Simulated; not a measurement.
With the unnamed program at the r²SCAN+D4 level (PAW), SbTeI in the monoclinic phase (C2/m; Sb on 4i, Te on 4i, I on 4i) relaxes to a = 13.982 Å, b = 4.264 Å, c = 9.434 Å, β = 129.3°. Te has 3 nearest neighbours from 2.84 Å (trigonal pyramidal); I has 2 nearest neighbours from 3.21 Å (bent). Against the elements it lies at -0.26 eV/atom, with no fitted shifts.

The Kohn–Sham gap is 0.95 eV (indirect). Electrons at the band edge weigh 0.18, 0.21, 1.0 mₑ (principal values). The hole mass is 0.54, 0.54, 0.99 mₑ (principal values).

Bader charges are Sb +0.72, Te -0.27, I -0.45 e.

Measured, for comparison: gap (eV) 1.28 [optical gap; temperature not stated; phase assumed; as given in Zhao Ran, Xinjiang Wang, Yuwei Li et al., npj Computational Materials (2018), arXiv:1808.07618] against 0.95 (no spin–orbit coupling). The calculation is for a static lattice.

The first step of the workflow began from a Materials Project structure, measured or hypothetical; the Crystallography Open Database files this formula in space group No. 12, but the cells were not matched. Whether it is the stable phase at ambient conditions was not checked. Symmetry was held in the r²SCAN+D4 relaxation; whether a distortion lowers the energy is not shown. The references are the lowest solids computed at this level, not always the standard phases. Spin–orbit coupling is left out wherever it is not named.

Potentials: the later of the program's two PAW sets.
